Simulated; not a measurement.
Chalcopyrite CdSiAs2 (structure not from a measured cell) was calculated with LDA (PAW).

Numerical settings: plane-wave cutoff 520 eV, 8×8×8 k mesh, Fermi–Dirac smearing 0.01 eV, scalar-relativistic PAW data made under PBE.

Cell (relaxed with PBEsol):

```yaml
crystal:
  lattice:
    - [-2.93818, 2.93818, 5.47961]
    - [2.93818, -2.93818, 5.47961]
    - [2.93818, 2.93818, -5.47961]
  atoms:
    - { symbol: Cd, position: [0.75000, 0.25000, 0.50000] }
    - { symbol: Cd, position: [0.00000, 0.00000, 0.00000] }
    - { symbol: Si, position: [0.25000, 0.75000, 0.50000] }
    - { symbol: Si, position: [0.50000, 0.50000, 0.00000] }
    - { symbol: As, position: [0.58776, 0.12500, 0.96276] }
    - { symbol: As, position: [0.87500, 0.83776, 0.46276] }
    - { symbol: As, position: [0.16224, 0.62500, 0.03724] }
    - { symbol: As, position: [0.37500, 0.41224, 0.53724] }
```

Q: Estimate the band gap that the calculation returns.

A: 
band gap: 0.47 eV

Measured, for comparison: band gap 1.55 eV (temperature not stated, no zero-point or thermal correction, direct, our sources range from 1.55 to 1.60; as tabulated in Rashkeev et al. (1999), arXiv:cond-mat/9809378).

Note: cell and atoms aren't relaxed at this level (largest force component 0.07 eV/Å, pressure -1.9 GPa).

Spin–orbit coupling is not included.

The computed numbers hold no vibrational or temperature effects.
